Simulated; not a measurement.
# Si2H4 (triplet): correlated methods under varied settings at distance Si1–H5 along a hydrogen transfer = 1.679 Å

What do other methods and options give for Si2H4 (triplet) at this geometry, and how long do they take?

Program: an electronic-structure code, Gaussian basis. Level of theory: the settings change from run to run. These are calculated values, not measurements.

7 further runs of the same task are left out: 2 for a mislabelled method, 3 that didn't finish, 2 set aside as unsound or not needed.

### Step 1. What is computed

The geometry derives from fragments relaxed apart (PBE0/def2-TZVP) and kept rigid, so it is no stationary point. A hydrogen atom is moved between rigid fragments.

6 atoms, charge 0, spin multiplicity 3.

Atoms are counted from 1 here; the program's logs count them from 0.

Bond lengths: Si1–H2 1.485 Å, Si1–H3 1.485 Å, Si1–H4 1.485 Å, Si1–H5 1.679 Å, H5–Si6 1.700 Å. Angles: H2–Si1–H3 109.5°, H2–Si1–H4 109.5°, H2–Si1–H5 109.5°, H3–Si1–H4 109.5°, H3–Si1–H5 109.5°, H4–Si1–H5 109.5°, Si1–H5–Si6 180.0°.

### Step 2. BCCD on ROHF/def2-mTZVP

in.yaml

```yaml
crystal:
  periodic: [false, false, false]
  atoms:
    - {symbol: Si, position_ang: [-1.579609, 0.000000, 0.000000]}
    - {symbol: H, position_ang: [-2.074481, 1.399708, 0.000000]}
    - {symbol: H, position_ang: [-2.074481, -0.699854, 1.212183]}
    - {symbol: H, position_ang: [-2.074481, -0.699854, -1.212182]}
    - {symbol: H, position_ang: [0.099391, 0.000000, 0.000000]}
    - {symbol: Si, position_ang: [1.799391, 0.000000, 0.000000]}
basis:
  gaussian: {orbitals: def2-mTZVP}
magnetization: {spin_polarized: false, initial_magnetization: 2}
hamiltonian: {pseudopotentials: {relativity: none}}
correlation: {method: bccd, electrons: outside_noble_gas}
scf: {omitted_lower_state_checks: [cluster_reference]}
```

Run with:

```bash
> dft run in.yaml --threads 1 --pin off --events-out ev --progress --plain --max-ram 2393MiB
```

What it wrote:

```text
Functional definition: HF
  name "HF"
  cite "Fock, Z. Phys. 61, 126 (1930) doi:10.1007/BF01340294"
  parent pbe
  exchange = exact_x
  correlation = 0
these checks for a lower state are left out or cut short: cluster_reference
510 factors; integrals over basis functions are off by at most 7.0e-4 eV
mean field evaluation 1: about -15783.3748 eV, gradient 1.2e1 eV
mean field evaluation 2: about -15783.3748 eV, gradient 1.2e1 eV
mean field evaluation 4: about -15784.4815 eV, gradient 7.2e-1 eV
mean field evaluation 8: about -15784.4845 eV, gradient 4.1e-6 eV
mean field evaluation 16: about -15784.4845 eV, gradient 1.8e-6 eV
mean field -15784.48452871 eV, -580.0691073222 hartree, gradient 6.8e-6 eV, S^2 2.000000; 3 other end points of the search recorded, 0 dependent functions left out
10 core orbitals not correlated: weight in the atoms' cores, before any rotation towards them, 1.000 or more for the frozen orbitals, at most 0.000 for the correlated occupied ones
reference -15784.48452871 eV, -580.0691073222 hartree; 7, 5 occupied and 39, 41 virtual orbitals, 510 factors
second order -3.57699204 eV of doubles, -0.06666571 eV of singles
cycle   1  -4.39280567 eV  change   -7.5e-1 eV  update   7.6e-2
cycle   2  -4.69617927 eV  change   -3.0e-1 eV  update   2.9e-2
cycle   3  -4.71013359 eV  change   -1.4e-2 eV  update   8.2e-3
cycle   4  -4.70850448 eV  change    1.6e-3 eV  update   3.1e-3
cycle   5  -4.70807864 eV  change    4.3e-4 eV  update   1.4e-3
cycle   6  -4.70762801 eV  change    4.5e-4 eV  update   6.1e-4
cycle   7  -4.70771319 eV  change   -8.5e-5 eV  update   3.0e-4
cycle   8  -4.70788409 eV  change   -1.7e-4 eV  update   1.2e-4
cycle   9  -4.70785367 eV  change    3.0e-5 eV  update   5.7e-5
cycle  10  -4.70784494 eV  change    8.7e-6 eV  update   3.1e-5
cycle  11  -4.70784369 eV  change    1.2e-6 eV  update   1.5e-5
cycle  12  -4.70784836 eV  change   -4.7e-6 eV  update   5.3e-6
Total energy: -15789.19237707 eV, -580.2421175584 hartree
Checks for a lower state left out: cluster_reference
```

Run time: 1.4 s. Hardware: 1 thread of Arm Neoverse V2, shared host.

From the report: correlation -4.7078 eV; largest double amplitude 0.08.

### Step 3. CASSCF(6,5)/6-31G*

Changes to in.yaml since step 2:

```diff
@@ -10,6 +10,4 @@
 basis:
-  gaussian: {orbitals: def2-mTZVP}
+  gaussian: {orbitals: "6-31G*"}
 magnetization: {spin_polarized: false, initial_magnetization: 2}
-hamiltonian: {pseudopotentials: {relativity: none}}
-correlation: {method: bccd, electrons: outside_noble_gas}
-scf: {omitted_lower_state_checks: [cluster_reference]}
+correlation: {active_space: {window: {electrons: 6, orbitals: 5}}}
```

The command is unchanged.

What it wrote:

```text
Functional definition: HF
  name "HF"
  cite "Fock, Z. Phys. 61, 126 (1930) doi:10.1007/BF01340294"
  parent pbe
  exchange = exact_x
  correlation = 0
458 factors; integrals over basis functions are off by at most 7.7e-4 eV
mean field evaluation 1: about -15782.5558 eV, gradient 1.2e1 eV
mean field evaluation 2: about -15782.5788 eV, gradient 1.2e1 eV
mean field evaluation 4: about -15783.5321 eV, gradient 7.3e-1 eV
mean field evaluation 8: about -15783.5361 eV, gradient 2.6e-2 eV
mean field evaluation 16: about -15782.3219 eV, gradient 7.4e-1 eV
mean field evaluation 32: about -15783.5336 eV, gradient 3.3e-1 eV
mean field -15783.53613268 eV, -580.0342544111 hartree, gradient 2.3e-6 eV, S^2 2.000000; 3 other end points of the search recorded, 0 dependent functions left out
reference -15783.53613268 eV, -580.0342544111 hartree; 17, 15 occupied and 29, 31 virtual orbitals, 458 factors
state -15783.96472736 eV, -580.0500049750 hartree
Total energy: -15783.96472736 eV, -580.0500049750 hartree
```

Run time: 1.1 s. Hardware: 1 thread of Arm Neoverse V2, shared host.

From the report: 100 determinants; active occupations 2.00, 1.97, 1.00, 1.00, 0.03.

### Step 4. MP2 on UHF/cc-pVDZ

Changes to in.yaml since step 3:

```diff
@@ -10,4 +10,5 @@
 basis:
-  gaussian: {orbitals: "6-31G*"}
-magnetization: {spin_polarized: false, initial_magnetization: 2}
-correlation: {active_space: {window: {electrons: 6, orbitals: 5}}}
+  gaussian: {orbitals: cc-pVDZ}
+magnetization: {spin_polarized: true, initial_magnetization: 2}
+correlation: {method: mp2, electrons: outside_noble_gas}
+output: {forces: true}
```

The command is unchanged.

What it wrote:

```text
Functional definition: HF
  name "HF"
  cite "Fock, Z. Phys. 61, 126 (1930) doi:10.1007/BF01340294"
  parent pbe
  exchange = exact_x
  correlation = 0
540 factors; integrals over basis functions are off by at most 1.5e-3 eV
mean field evaluation 1: about -15783.5568 eV, gradient 8.8e0 eV
mean field evaluation 2: about -15783.5589 eV, gradient 8.8e0 eV
mean field evaluation 4: about -15784.6334 eV, gradient 7.8e-1 eV
mean field evaluation 8: about -15784.6476 eV, gradient 1.3e-2 eV
mean field evaluation 16: about -15783.8347 eV, gradient 4.1e0 eV
mean field -15784.64764635 eV, -580.0751017851 hartree, gradient 3.0e-6 eV, S^2 2.026943; 2 other end points of the search recorded, 0 dependent functions left out
10 core orbitals not correlated: weight in the atoms' cores, before any rotation towards them, 1.000 or more for the frozen orbitals, at most 0.000 for the correlated occupied ones
reference -15784.64764635 eV, -580.0751017851 hartree; 7, 5 occupied and 39, 41 virtual orbitals, 540 factors
second order -4.66421626 eV of doubles, -0.00000000 eV of singles
the calculation of the forces begins
Total energy: -15789.31186261 eV, -580.2465085709 hartree
Atom 0 at    -1.579609     0.000000     0.000000 Å, force     1.049801     0.000002     0.000000 eV/Å
Atom 1 at    -2.074481     1.399708     0.000000 Å, force     0.256253     0.040723     0.000000 eV/Å
Atom 2 at    -2.074481    -0.699854     1.212183 Å, force     0.256252    -0.020363     0.035270 eV/Å
Atom 3 at    -2.074481    -0.699854    -1.212182 Å, force     0.256252    -0.020363    -0.035270 eV/Å
Atom 4 at     0.099391     0.000000     0.000000 Å, force    -2.665267    -0.000000    -0.000000 eV/Å
Atom 5 at     1.799391     0.000000     0.000000 Å, force     0.846710    -0.000000     0.000000 eV/Å
Dipole moment:    -0.617065    -0.000000    -0.000000 e Å
```

It took 1 s on 1 thread of Arm Neoverse V2, shared host.

From the report: ⟨S²⟩ of the determinant 2.027 (pure triplet: 2.00).

### Step 5. BCCD on UHF/def2-SVP

Changes to in.yaml since step 4:

```diff
@@ -10,5 +10,6 @@
 basis:
-  gaussian: {orbitals: cc-pVDZ}
+  gaussian: {orbitals: def2-SVP}
 magnetization: {spin_polarized: true, initial_magnetization: 2}
-correlation: {method: mp2, electrons: outside_noble_gas}
-output: {forces: true}
+correlation: {method: bccd, electrons: valence, diis_vectors: 1}
+accuracy: high
+scf: {omitted_lower_state_checks: [cluster_reference]}
```

The command is unchanged.

What it wrote:

```text
Functional definition: HF
  name "HF"
  cite "Fock, Z. Phys. 61, 126 (1930) doi:10.1007/BF01340294"
  parent pbe
  exchange = exact_x
  correlation = 0
these checks for a lower state are left out or cut short: cluster_reference
1080 factors; integrals over basis functions are off by at most 3.6e-9 eV
mean field evaluation 1: about -15778.5070 eV, gradient 9.0e0 eV
mean field evaluation 2: about -15778.5101 eV, gradient 9.0e0 eV
mean field evaluation 4: about -15779.5814 eV, gradient 8.1e-1 eV
mean field evaluation 8: about -15779.5958 eV, gradient 5.6e-2 eV
mean field evaluation 16: about -15778.7573 eV, gradient 4.2e0 eV
mean field -15779.59584589 eV, -579.8894515422 hartree, gradient 1.4e-8 eV, S^2 2.026279; 2 other end points of the search recorded, 0 dependent functions left out
10 core orbitals not correlated: weight in the atoms' cores, before any rotation towards them, 1.000 or more for the frozen orbitals, at most 0.000 for the correlated occupied ones
reference -15779.59584589 eV, -579.8894515422 hartree; 7, 5 occupied and 39, 41 virtual orbitals, 1080 factors
second order -4.57707973 eV of doubles, -0.00000000 eV of singles
cycle   1  -5.48812139 eV  change   -9.1e-1 eV  update   7.8e-2
cycle   2  -5.82194283 eV  change   -3.3e-1 eV  update   3.1e-2
cycle   3  -5.84274188 eV  change   -2.1e-2 eV  update   1.2e-2
cycle   4  -5.84212915 eV  change    6.1e-4 eV  update   6.4e-3
cycle   5  -5.83739045 eV  change    4.7e-3 eV  update   3.6e-3
cycle   6  -5.83612023 eV  change    1.3e-3 eV  update   1.9e-3
cycle   7  -5.83486975 eV  change    1.3e-3 eV  update   1.2e-3
cycle   8  -5.83482075 eV  change    4.9e-5 eV  update   7.0e-4
cycle   9  -5.83470320 eV  change    1.2e-4 eV  update   4.0e-4
cycle  10  -5.83478772 eV  change   -8.5e-5 eV  update   2.6e-4
cycle  11  -5.83476398 eV  change    2.4e-5 eV  update   1.7e-4
cycle  12  -5.83479476 eV  change   -3.1e-5 eV  update   1.2e-4
cycle  13  -5.83477943 eV  change    1.5e-5 eV  update   7.4e-5
cycle  14  -5.83479096 eV  change   -1.2e-5 eV  update   4.5e-5
cycle  15  -5.83478515 eV  change    5.8e-6 eV  update   2.9e-5
cycle  16  -5.83478961 eV  change   -4.5e-6 eV  update   1.9e-5
cycle  17  -5.83478733 eV  change    2.3e-6 eV  update   1.3e-5
cycle  18  -5.83478949 eV  change   -2.2e-6 eV  update   8.3e-6
cycle  19  -5.83478842 eV  change    1.1e-6 eV  update   5.2e-6
cycle  20  -5.83478933 eV  change   -9.0e-7 eV  update   3.3e-6
cycle  21  -5.83478887 eV  change    4.5e-7 eV  update   2.3e-6
cycle  22  -5.83478923 eV  change   -3.6e-7 eV  update   1.5e-6
cycle  23  -5.83478907 eV  change    1.6e-7 eV  update   1.0e-6
cycle  24  -5.83478920 eV  change   -1.3e-7 eV  update   6.3e-7
cycle  25  -5.83478918 eV  change    2.1e-8 eV  update   4.1e-7
cycle  26  -5.83478922 eV  change   -3.4e-8 eV  update   2.7e-7
cycle  27  -5.83478920 eV  change    1.9e-8 eV  update   1.9e-7
cycle  28  -5.83478918 eV  change    2.1e-8 eV  update   1.3e-7
cycle  29  -5.83478918 eV  change   -5.1e-9 eV  update   8.7e-8
cycle  30  -5.83478922 eV  change   -4.2e-8 eV  update   6.1e-8
cycle  31  -5.83478921 eV  change    1.5e-8 eV  update   4.5e-8
cycle  32  -5.83478919 eV  change    2.1e-8 eV  update   3.8e-8
cycle  33  -5.83478920 eV  change   -1.3e-8 eV  update   3.1e-8
cycle  34  -5.83478918 eV  change    2.0e-8 eV  update   8.1e-8
cycle  35  -5.83478919 eV  change   -9.7e-9 eV  update   3.4e-8
cycle  36  -5.83478920 eV  change   -5.9e-9 eV  update   1.8e-8
cycle  37  -5.83478920 eV  change   -6.0e-9 eV  update   1.2e-8
cycle  38  -5.83478920 eV  change  -3.4e-10 eV  update   6.0e-9
cycle  39  -5.83478920 eV  change   4.3e-10 eV  update   2.8e-9
cycle  40  -5.83478920 eV  change   8.7e-10 eV  update   1.3e-9
Total energy: -15785.43063509 eV, -580.1038760904 hartree
Checks for a lower state left out: cluster_reference
```

It took 4.3 s on 1 thread of Arm Neoverse V2, shared host; peak memory 0.26 GiB.

From the report: ⟨S²⟩ of the determinant 2.026 (pure triplet: 2.00); correlation -5.8348 eV; largest double amplitude 0.08.

### Step 6. NEVPT4(SD)(6,4)/STO-3G

Changes to in.yaml since step 5:

```diff
@@ -10,6 +10,6 @@
 basis:
-  gaussian: {orbitals: def2-SVP}
-magnetization: {spin_polarized: true, initial_magnetization: 2}
-correlation: {method: bccd, electrons: valence, diis_vectors: 1}
-accuracy: high
-scf: {omitted_lower_state_checks: [cluster_reference]}
+  gaussian: {orbitals: STO-3G}
+magnetization: {spin_polarized: false, initial_magnetization: 2}
+hamiltonian: {pseudopotentials: {relativity: scalar}}
+correlation: {method: fic_nevpt4_sd, electrons: valence, active_space: {window: {electrons: 6, orbitals: 4}}}
+scf: {lower_state_search: off}
```

The command is unchanged.

What it wrote:

```text
Functional definition: HF
  name "HF"
  cite "Fock, Z. Phys. 61, 126 (1930) doi:10.1007/BF01340294"
  parent pbe
  exchange = exact_x
  correlation = 0
these checks for a lower state are left out or cut short: stability, starts, cluster_reference, orbital_swaps, neighbouring_geometries, increment
235 factors; integrals over basis functions are off by at most 3.2e-5 eV
mean field evaluation 1: about -15625.8022 eV, gradient 1.2e1 eV
mean field evaluation 2: about -15625.8162 eV, gradient 1.2e1 eV
mean field evaluation 4: about -15626.6124 eV, gradient 6.6e-1 eV
mean field evaluation 8: about -15626.6152 eV, gradient 2.7e-6 eV
mean field -15626.61521779 eV, -574.2675171537 hartree, gradient 4.0e-7 eV, S^2 2.000000; 0 other end points of the search recorded, 0 dependent functions left out
reference -15626.61521779 eV, -574.2675171537 hartree; 17, 15 occupied and 5, 7 virtual orbitals, 235 factors
state -15626.61521779 eV, -574.2675171537 hartree
state -15626.61521779 eV, -574.2675171537 hartree; corrected -15628.97533618 eV, -574.3542499047 hartree
WARN: 2 active orbitals are nearly empty or full. The corrections depend on them more than the energy does, and are more stable in an active space without them
Total energy: -15628.97533618 eV, -574.3542499047 hartree
Relativity: scalar
Checks for a lower state left out: stability, starts, cluster_reference, orbital_swaps, neighbouring_geometries, increment
```

Run time: 0.33 s. Hardware: 1 thread of Arm Neoverse V2, shared host.

From the report: 6 determinants; active occupations 2.00, 2.00, 1.00, 1.00. The report marks this result as in doubt.

### Step 7. CCSDT(Q)/STO-3G

in.yaml

```yaml
crystal:
  periodic: [false, false, false]
  atoms:
    - {symbol: Si, position_ang: [-1.579609, 0.000000, 0.000000]}
    - {symbol: H, position_ang: [-2.074481, 1.399708, 0.000000]}
    - {symbol: H, position_ang: [-2.074481, -0.699854, 1.212183]}
    - {symbol: H, position_ang: [-2.074481, -0.699854, -1.212182]}
    - {symbol: H, position_ang: [0.099391, 0.000000, 0.000000]}
    - {symbol: Si, position_ang: [1.799391, 0.000000, 0.000000]}
basis:
  gaussian: {orbitals: STO-3G, fitting: {mean_field: def2-universal-jkfit}, point_charges: [{charge: -1.00, position_ang: [5.400, 0.076, -0.645]}]}
magnetization: {spin_polarized: true, initial_magnetization: 2}
hamiltonian: {xc: {name: PBE}}
correlation: {method: ccsdt_q, electrons: outside_noble_gas}
accuracy: high
scf: {lower_state_search: off}
```

Launched as before.

What it wrote:

```text
Functional definition: PBE
  name "PBE"
  cite "Perdew, Burke & Ernzerhof, Phys. Rev. Lett. 77, 3865 (1996) doi:10.1103/PhysRevLett.77.3865"
  parent pbe
  parameter kappa = 0.804
  parameter beta = 0.06672455060314922
  exchange = pbe_x(kappa = kappa, mu = beta*pi^2/3)
  correlation = pbe_c(beta = beta)
these checks for a lower state are left out or cut short: stability, starts, cluster_reference, orbital_swaps, neighbouring_geometries, increment
328 factors; integrals over basis functions are off by at most 7.5e-3 eV
mean field evaluation 1: about -15621.7683 eV, gradient 9.0e0 eV
mean field evaluation 2: about -15621.7671 eV, gradient 9.0e0 eV
mean field evaluation 4: about -15621.7509 eV, gradient 7.6e0 eV
mean field evaluation 8: about -15622.4867 eV, gradient 1.8e0 eV
mean field evaluation 16: about -15622.5504 eV, gradient 4.5e-3 eV
mean field -15622.55039369 eV, -574.1181376233 hartree, gradient 4.7e-8 eV, S^2 2.000718; 0 other end points of the search recorded, 0 dependent functions left out
10 core orbitals not correlated: weight in the atoms' cores, before any rotation towards them, 0.999 or more for the frozen orbitals, at most 0.000 for the correlated occupied ones
reference -15600.88292953 eV, -573.3218730019 hartree; 7, 5 occupied and 5, 7 virtual orbitals, 328 factors
second order -1.76062999 eV of doubles, -0.16898925 eV of singles
cycle   1  -2.45192873 eV  change   -5.3e-1 eV  update   7.0e-2
cycle   2  -2.80290891 eV  change   -3.5e-1 eV  update   3.2e-2
cycle   3  -2.81804267 eV  change   -1.5e-2 eV  update   1.3e-2
cycle   4  -2.82678589 eV  change   -8.7e-3 eV  update   1.1e-2
cycle   5  -2.83074642 eV  change   -4.0e-3 eV  update   1.0e-2
cycle   6  -2.83224687 eV  change   -1.5e-3 eV  update   1.0e-2
cycle   7  -2.83628844 eV  change   -4.0e-3 eV  update   9.9e-3
cycle   8  -2.83742435 eV  change   -1.1e-3 eV  update   9.8e-3
cycle   9  -2.84563151 eV  change   -8.2e-3 eV  update   9.7e-3
cycle  10  -3.06609797 eV  change   -2.2e-1 eV  update   9.2e-3
cycle  11  -3.04628086 eV  change    2.0e-2 eV  update   5.7e-2
cycle  12  -2.92781580 eV  change    1.2e-1 eV  update   5.0e-2
cycle  13  -2.95980197 eV  change   -3.2e-2 eV  update   1.5e-2
cycle  14  -2.89726497 eV  change    6.3e-2 eV  update   2.3e-2
cycle  15  -2.87062154 eV  change    2.7e-2 eV  update   1.0e-2
cycle  16  -2.85017230 eV  change    2.0e-2 eV  update   8.7e-3
cycle  17  -2.80527996 eV  change    4.5e-2 eV  update   9.8e-3
cycle  18  -2.94363106 eV  change   -1.4e-1 eV  update   1.4e-2
cycle  19  -3.00810887 eV  change   -6.4e-2 eV  update   1.8e-2
cycle  20  -3.00686863 eV  change    1.2e-3 eV  update   3.8e-2
cycle  21  -3.03516619 eV  change   -2.8e-2 eV  update   3.4e-2
cycle  22  -2.92525797 eV  change    1.1e-1 eV  update   4.2e-2
cycle  23  -2.92448374 eV  change    7.7e-4 eV  update   7.2e-3
cycle  24  -2.91562005 eV  change    8.9e-3 eV  update   4.7e-3
cycle  25  -2.90993069 eV  change    5.7e-3 eV  update   1.5e-3
cycle  26  -2.90705039 eV  change    2.9e-3 eV  update   2.5e-4
cycle  27  -2.90815126 eV  change   -1.1e-3 eV  update   6.6e-4
cycle  28  -2.90898498 eV  change   -8.3e-4 eV  update   2.7e-4
cycle  29  -2.90943280 eV  change   -4.5e-4 eV  update   1.1e-4
cycle  30  -2.90951022 eV  change   -7.7e-5 eV  update   3.5e-5
cycle  31  -2.90937320 eV  change    1.4e-4 eV  update   3.7e-5
cycle  32  -2.90937421 eV  change   -1.0e-6 eV  update   9.7e-6
cycle  33  -2.90937343 eV  change    7.8e-7 eV  update   3.5e-6
cycle  34  -2.90937288 eV  change    5.5e-7 eV  update   2.2e-6
cycle  35  -2.90937294 eV  change   -6.6e-8 eV  update   1.2e-6
cycle  36  -2.90937395 eV  change   -1.0e-6 eV  update   4.6e-7
cycle  37  -2.90937426 eV  change   -3.1e-7 eV  update   2.1e-7
cycle  38  -2.90937427 eV  change   -8.4e-9 eV  update   9.3e-8
cycle  39  -2.90937421 eV  change    6.2e-8 eV  update   6.2e-8
cycle  40  -2.90937415 eV  change    5.6e-8 eV  update   3.9e-8
cycle  41  -2.90937413 eV  change    2.2e-8 eV  update   2.8e-8
cycle  42  -2.90937413 eV  change    2.1e-9 eV  update   2.4e-8
cycle  43  -2.90937413 eV  change   -2.7e-9 eV  update   2.3e-8
cycle  44  -2.90937413 eV  change    1.7e-9 eV  update   2.2e-8
cycle  45  -2.90937412 eV  change    6.2e-9 eV  update   2.0e-8
cycle  46  -2.90937412 eV  change    6.2e-9 eV  update   1.7e-8
cycle  47  -2.90937412 eV  change   -4.8e-9 eV  update   1.0e-8
cycle  48  -2.90937413 eV  change   -6.9e-9 eV  update   5.7e-9
cycle  49  -2.90937413 eV  change  -6.8e-10 eV  update   3.1e-9
cycle  50  -2.90937413 eV  change  -4.8e-10 eV  update   2.2e-9
cycle  51  -2.90937413 eV  change   2.9e-10 eV  update   1.1e-9
perturbative correction -0.00178497 eV, -0.0000655965 hartree
Total energy: -15603.79408863 eV, -573.4288561257 hartree
Checks for a lower state left out: stability, starts, cluster_reference, orbital_swaps, neighbouring_geometries, increment
```

Run time: 2.3 s. Hardware: 1 thread of Arm Neoverse V2, shared host.

From the report: ⟨S²⟩ of the determinant 2.001 (pure triplet: 2.00); correlation -2.9112 eV; T1 0.180; largest double amplitude 0.17. The orbitals are Kohn-Sham ones, so correlation energy and T1 don't compare with those on Hartree-Fock orbitals.

(Continued in part 2 of 2.)
